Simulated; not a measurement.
# BH₄+ (singlet): one geometry, many settings at distance B1–H3 = 1.928 Å

Aim: run BH₄+ (singlet) at one geometry under a spread of methods and options, and see what each costs and gives.

Method: the settings change from run to run; program: unnamed code, Gaussian basis.

21 further runs of the same task are left out: 1 for a mislabelled method, 15 that didn't finish, 5 set aside as unsound or not needed.

**1. The geometry**

The geometry derives from a PBE0/def2-TZVP stationary point (not a proven minimum). One bond is set to the value named and the two fragments are kept rigid.

5 atoms, charge 1, spin multiplicity 1.

Atoms are counted from 1 here; the program's logs count them from 0.

Bond lengths: B1–H2 1.210 Å, B1–H4 1.210 Å, B1–H5 1.210 Å. Angles: H2–B1–H4 90.0°, H2–B1–H5 180.0°, H4–B1–H5 90.0°.

**2. BCCD(T) on UHF/def2-mTZVP**

in.yaml

```yaml
crystal:
  periodic: [false, false, false]
  atoms:
    - {symbol: B, position_ang: [0.000859, 0.034237, -0.034688]}
    - {symbol: H, position_ang: [-0.014724, 0.895663, 0.815144]}
    - {symbol: H, position_ang: [-0.033112, -1.319899, 1.337298]}
    - {symbol: H, position_ang: [0.022182, 0.884204, -0.895859]}
    - {symbol: H, position_ang: [0.016442, -0.827189, -0.884521]}
basis:
  gaussian: {orbitals: def2-mTZVP}
total_charge: 1
magnetization: {spin_polarized: true, initial_magnetization: 0}
hamiltonian: {pseudopotentials: {relativity: scalar}}
correlation: {method: bccd_t, electrons: outside_noble_gas}
```

Run with:

```console
dft run in.yaml --threads 1 --pin off --events-out ev --progress --plain --max-ram 2393MiB
```

What it wrote (excerpt; [...] marks lines left out):

```text
Functional definition: HF
  name "HF"
  cite "Fock, Z. Phys. 61, 126 (1930) doi:10.1007/BF01340294"
  parent pbe
[...]
321 factors; integrals over basis functions are off by at most 1.1e-3 eV
[...]
mean field -720.94469022 eV, -26.4942286918 hartree, gradient 3.1e-6 eV, S^2 0.595736; 5 other end points of the search recorded, 0 dependent functions left out
1 core orbitals not correlated: weight in the atoms' cores, before any rotation towards them, 1.000 or more for the frozen orbitals, at most 0.000 for the correlated occupied ones
reference -720.94469022 eV, -26.4942286918 hartree; 3, 3 occupied and 27, 27 virtual orbitals, 321 factors
second order -1.93361625 eV of doubles, -0.00000000 eV of singles
cycle   1  -2.35798411 eV  change   -4.2e-1 eV  update   6.9e-2
[...]
cycle  17  -3.07607272 eV  change   -3.6e-6 eV  update   2.3e-6
perturbative correction -0.09715384 eV, -0.0035703378 hartree
Total energy: -724.11791679 eV, -26.6108426171 hartree
Relativity: scalar
```

Wall time 1 s (1 thread of Intel Xeon Platinum 8375C at 2.90GHz, shared host).

From the report: ⟨S²⟩ of the determinant 0.596 (pure singlet: 0.00); correlation -3.1732 eV; largest double amplitude 0.25. The determinant is far from a pure spin state, so its energy mixes those of several spin states (harmless only where they are near-degenerate, as at dissociation).

**3. CISDT/STO-3G**

in.yaml: that of step 2 with these lines changed.

```diff
@@ -9,6 +9,5 @@
 basis:
-  gaussian: {orbitals: def2-mTZVP}
+  gaussian: {orbitals: STO-3G}
 total_charge: 1
-magnetization: {spin_polarized: true, initial_magnetization: 0}
-hamiltonian: {pseudopotentials: {relativity: scalar}}
-correlation: {method: bccd_t, electrons: outside_noble_gas}
+correlation: {active_space: {ras: {orbitals: [3, 0, 5], electrons: 6, max_holes: 3, max_particles: 3}, fixed_orbitals: true}}
+output: {forces: true}
```

The command is unchanged.

What it wrote (excerpt; [...] marks lines left out):

```text
Functional definition: HF
  name "HF"
  cite "Fock, Z. Phys. 61, 126 (1930) doi:10.1007/BF01340294"
  parent pbe
[...]
114 factors; integrals over basis functions are off by at most 8.3e-6 eV
[...]
mean field -711.28576385 eV, -26.1392696947 hartree, gradient 2.2e-6 eV, S^2 0.000000; 0 other end points of the search recorded, 0 dependent functions left out
reference -711.28576385 eV, -26.1392696947 hartree; 4, 4 occupied and 5, 5 virtual orbitals, 114 factors
state -713.87221898 eV, -26.2343201677 hartree
[...]
Total energy: -713.87221898 eV, -26.2343201677 hartree
Atom 0 at     0.000859     0.034237    -0.034688 Å, force    -0.065744    -2.620642     2.655187 eV/Å
Atom 1 at    -0.014724     0.895663     0.815144 Å, force    -0.015929    -0.299971     0.693137 eV/Å
Atom 2 at    -0.033112    -1.319899     1.337298 Å, force     0.064158     2.557432    -2.591144 eV/Å
Atom 3 at     0.022182     0.884204    -0.895859 Å, force     0.026402     1.052418    -1.066291 eV/Å
Atom 4 at     0.016442    -0.827189    -0.884521 Å, force    -0.008887    -0.689236     0.309111 eV/Å
Dipole moment:    -0.004097    -0.163305     0.165458 e Å
```

It took 0.09 s on 1 thread of Intel Xeon Platinum 8375C at 2.90GHz, shared host.

From the report: 368 determinants.

**4. CCSDT/def2-mTZVP**

in.yaml: that of step 3 with these lines changed.

```diff
@@ -9,5 +9,7 @@
 basis:
-  gaussian: {orbitals: STO-3G}
+  gaussian: {orbitals: def2-mTZVP}
 total_charge: 1
-correlation: {active_space: {ras: {orbitals: [3, 0, 5], electrons: 6, max_holes: 3, max_particles: 3}, fixed_orbitals: true}}
-output: {forces: true}
+magnetization: {spin_polarized: true, initial_magnetization: 0}
+hamiltonian: {xc: {name: PBE0}}
+correlation: {method: ccsdt, electrons: all, diis_vectors: 2}
+scf: {lower_state_search: light}
```

Same command.

What it wrote (excerpt; [...] marks lines left out):

```text
Functional definition: PBE0
  name "PBE0"
  cite "Adamo & Barone, J. Chem. Phys. 110, 6158 (1999) doi:10.1063/1.478522"
  cite "Perdew, Burke & Ernzerhof, Phys. Rev. Lett. 77, 3865 (1996) doi:10.1103/PhysRevLett.77.3865"
  parent pbe
[...]
567 factors; integrals over basis functions are off by at most 2.5e-7 eV
[...]
mean field -726.02739240 eV, -26.6810145517 hartree, gradient 8.6e-6 eV, S^2 0.000000; 2 other end points of the search recorded, 0 dependent functions left out
reference -720.24363134 eV, -26.4684652531 hartree; 4, 4 occupied and 27, 27 virtual orbitals, 567 factors
second order -3.20633633 eV of doubles, -0.10502380 eV of singles
cycle   1  -3.75216958 eV  change   -4.4e-1 eV  update   7.7e-2
[...]
cycle  18  -4.17647342 eV  change   -3.3e-7 eV  update   3.4e-7
Total energy: -724.42010476 eV, -26.6219478204 hartree
```

Wall time 3.8 s (1 thread of Intel Xeon Platinum 8375C at 2.90GHz, shared host).

From the report: ⟨S²⟩ of the determinant 0.000 (pure singlet: 0.00); correlation -4.1765 eV; T1 0.011; largest double amplitude 0.26. The orbitals are Kohn-Sham ones, so correlation energy and T1 don't compare with those on Hartree-Fock orbitals.

**5. NEVPT2(2,3)/def2-mTZVP**

in.yaml: that of step 4 with these lines changed.

```diff
@@ -11,5 +11,4 @@
 total_charge: 1
-magnetization: {spin_polarized: true, initial_magnetization: 0}
-hamiltonian: {xc: {name: PBE0}}
-correlation: {method: ccsdt, electrons: all, diis_vectors: 2}
-scf: {lower_state_search: light}
+correlation: {method: sc_nevpt2, electrons: all, active_space: {window: {electrons: 2, orbitals: 3}}}
+accuracy: high
+output: {forces: true}
```

Same command.

What it wrote (excerpt; [...] marks lines left out):

```text
Functional definition: HF
  name "HF"
  cite "Fock, Z. Phys. 61, 126 (1930) doi:10.1007/BF01340294"
  parent pbe
[...]
641 factors; integrals over basis functions are off by at most 8.0e-9 eV
[...]
mean field -720.36735241 eV, -26.4730119186 hartree, gradient 1.6e-8 eV, S^2 0.000000; 0 other end points of the search recorded, 0 dependent functions left out; unrestricted orbitals would lower it
reference -720.36735241 eV, -26.4730119186 hartree; 4, 4 occupied and 27, 27 virtual orbitals, 641 factors
state -721.53939963 eV, -26.5160838593 hartree
state -721.53939963 eV, -26.5160838593 hartree; corrected -723.88034769 eV, -26.6021121139 hartree
[...]
Total energy: -723.88034769 eV, -26.6021121139 hartree
Atom 0 at     0.000859     0.034237    -0.034688 Å, force    -0.047959    -1.911738     1.936938 eV/Å
Atom 1 at    -0.014724     0.895663     0.815144 Å, force    -0.002616    -0.612933     0.029988 eV/Å
Atom 2 at    -0.033112    -1.319899     1.337298 Å, force     0.047434     1.890791    -1.915715 eV/Å
Atom 3 at     0.022182     0.884204    -0.895859 Å, force     0.016450     0.655707    -0.664351 eV/Å
Atom 4 at     0.016442    -0.827189    -0.884521 Å, force    -0.013309    -0.021827     0.613139 eV/Å
Dipole moment:    -0.003039    -0.121138     0.122735 e Å
```

Run time: 0.72 s. Hardware: 1 thread of Intel Xeon Platinum 8375C at 2.90GHz, shared host.

From the report: 9 determinants; active occupations 1.83, 0.17, 0.00.

**6. CCSDT/6-31G***

in.yaml: that of step 5 with these lines changed.

```diff
@@ -9,6 +9,6 @@
 basis:
-  gaussian: {orbitals: def2-mTZVP}
+  gaussian: {orbitals: "6-31G*", point_charges: [{charge: -0.50, position_ang: [4.780, -0.074, -0.454]}]}
 total_charge: 1
-correlation: {method: sc_nevpt2, electrons: all, active_space: {window: {electrons: 2, orbitals: 3}}}
-accuracy: high
-output: {forces: true}
+magnetization: {spin_polarized: true, initial_magnetization: 0}
+hamiltonian: {xc: {name: B3LYP}}
+correlation: {method: ccsdt, electrons: outside_noble_gas}
```

The command is unchanged.

What it wrote (excerpt; [...] marks lines left out):

```text
Functional definition: B3LYP
  name "B3LYP"
  cite "Stephens, Devlin, Chabalowski & Frisch, J. Phys. Chem. 98, 11623 (1994) doi:10.1021/j100096a001"
  cite "Becke, Phys. Rev. A 38, 3098 (1988) doi:10.1103/PhysRevA.38.3098"
  cite "Lee, Yang & Parr, Phys. Rev. B 37, 785 (1988) doi:10.1103/PhysRevB.37.785"
  cite "Vosko, Wilk & Nusair, Can. J. Phys. 58, 1200 (1980) doi:10.1139/p80-159"
[...]
448 factors; integrals over basis functions are off by at most 1.4e-7 eV
[...]
mean field -728.90010309 eV, -26.7865847225 hartree, gradient 4.6e-6 eV, S^2 0.000000; 3 other end points of the search recorded, 0 dependent functions left out
1 core orbitals not correlated: weight in the atoms' cores, before any rotation towards them, 1.000 or more for the frozen orbitals, at most 0.000 for the correlated occupied ones
reference -721.47749025 eV, -26.5138087317 hartree; 3, 3 occupied and 19, 19 virtual orbitals, 448 factors
second order -2.80502257 eV of doubles, -0.12779433 eV of singles
cycle   1  -3.36044752 eV  change   -4.3e-1 eV  update   7.6e-2
[...]
cycle  13  -3.75600472 eV  change   -7.4e-7 eV  update   3.8e-7
Total energy: -725.23349497 eV, -26.6518393592 hartree
```

Run time: 2 s. Hardware: 1 thread of Intel Xeon Platinum 8375C at 2.90GHz, shared host.

From the report: ⟨S²⟩ of the determinant 0.000 (pure singlet: 0.00); correlation -3.7560 eV; T1 0.012; largest double amplitude 0.27. The orbitals are Kohn-Sham ones, so correlation energy and T1 don't compare with those on Hartree-Fock orbitals.

**7. All runs side by side**

```csv
level,correlated,functions,energy (eV),time
BCCD(T) on UHF/def2-mTZVP (relativity set),outside noble gas,31,-724.1179,1 s
CISDT/STO-3G,outside noble gas,9,-713.8722,0.09 s
CCSDT/def2-mTZVP (on PBE0 orbitals),all,31,-724.4201,3.8 s
"NEVPT2(2,3)/def2-mTZVP",all,31,-723.8803,0.72 s
"CCSDT/6-31G* (beside a point charge, on B3LYP orbitals)",outside noble gas,23,-725.2335,2 s
```

**8. Outcome**

| quantity | value |
| --- | --- |
| runs | 5 |
| quickest | CISDT/STO-3G, 0.09 s |
| slowest | CCSDT/def2-mTZVP (on PBE0 orbitals), 3.8 s |

In words: Total energies in different bases, with other cores or another treatment of relativity can't be set against each other. CCSDT/def2-mTZVP (on PBE0 orbitals) took 42 times as long as CISDT/STO-3G; the jobs differ in more than the method.
